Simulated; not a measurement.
PbSe (rock salt, Fm-3m), PBE in a plane-wave PAW code, all energies at zero smearing, with the estimated change up to a 700 eV cutoff added, with one set of potentials and settings (totals compare only within such a set). Cell of 2 atoms (1 Pb, 1 Se): -17376.624 eV.

```tsv
element	reference phase	E (eV/atom)
Pb	Fm-3m, 1 atoms in the cell	-11906.4191
Se	P3_121, 3 atoms in the cell	-5469.0798
```

Formation energy per atom, worked out: (-17376.624 − 1×(-11906.4191) − 1×(-5469.0798))/2 = -0.563 eV/atom (-54 kJ per mol of atoms), at 0 K, without zero-point energy or fitted corrections.

Measured, for comparison: ΔH_f (eV/atom) -0.52 [room temperature; 298 K; as given in Amanda Wang, Ryan Kingsbury, Matthew McDermott et al., Scientific Reports (2021), doi:10.1038/s41598-021-94550-5] against -0.56. The calculation is for a static lattice.

The PBE relaxation kept the symmetry of its start; of distortions, only those at the zone centre were tested. The references are the lowest solids computed at this level, not always the standard phases. Spin–orbit coupling is left out wherever it is not named.

Potentials: the later of the program's two PAW sets.
